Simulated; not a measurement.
CuAu: computed property card

CuAu (L1₀ or tetragonal B2, P4/mmm), a = b = 2.8795 Å, c = 3.5045 Å, α = β = γ = 90.00°.

Space group P4/mmm (No. 123), L1₀ or tetragonal B2; conventional cell a = b = 2.879 Å, c = 3.504 Å, α = β = γ = 90.00°.

Method: DFT-r²SCAN with PAW potentials. The cell and atoms are relaxed at this level. Other levels are named where they apply.

**Cell and energy**

* **Volume per atom**: 14.53 Å³
* **Density**: 14.89 g/cm³
* **Formation energy from the elements (no fitted shifts)**: -0.059 eV/atom

**Electronic structure**

* **Electronic character**: metallic (no gap)
* **Density of states at the Fermi level**: 0.28 states/eV per atom (mean over ±0.08 eV)
* **Gap with spin–orbit coupling**: none (metallic)

**Mechanics**

* **Bulk modulus (Birch–Murnaghan fit)**: 158 GPa
* **Pressure derivative B′**: 5.4

**Phonons**

- Highest zone-centre frequency: 193 cm⁻¹
- Zone-centre stability: no imaginary mode at Γ

**Charges**

- Bader charges: Cu +0.36, Au -0.36 e

Measured values beside these (the calculation is for a static lattice, so differences also hold thermal and zero-point effects unless the basis says static lattice):

| quantity | measured | r²SCAN | basis and source |
|---|---|---|---|
| a (Å) | 2.800 | 2.879 | temperature not stated; as given in Niraj K. Nepal, Santosh Adhikari, Jefferson E. Bates et al., Physical review. B. (2019), arXiv:1905.09348 |
| c (Å) | 3.670 | 3.504 | temperature not stated; as given in arXiv:1607.02532 |
| ΔH_f (eV/atom) | -0.09 | -0.06 | room temperature; 320 K; as given in Niraj K. Nepal, Santosh Adhikari, Jefferson E. Bates et al., Physical review. B. (2019), arXiv:1905.09348 |

Its axis ratio c/a = 1.22 departs by over 6 % from that of the usual cell of this phase: another minimum, or an error of the functional. Symmetry was held in the r²SCAN relaxation. No spin polarisation was allowed. As this level gives no gap, phonon frequencies hold no LO–TO term and depend on the k-mesh and smearing (Fermi–Dirac, 0.1 eV here). Axis ratios of metals converge slowly with the k-mesh, so a and c are less sure than the volume. The references are the lowest solids computed at this level, not always the standard phases. Spin–orbit coupling is left out wherever it is not named.

Potentials: the earlier of the program's two PAW sets. The files were generated under PBE; for other functionals the program regenerates the frozen cores, and for LDA and PBEsol the local potential too.
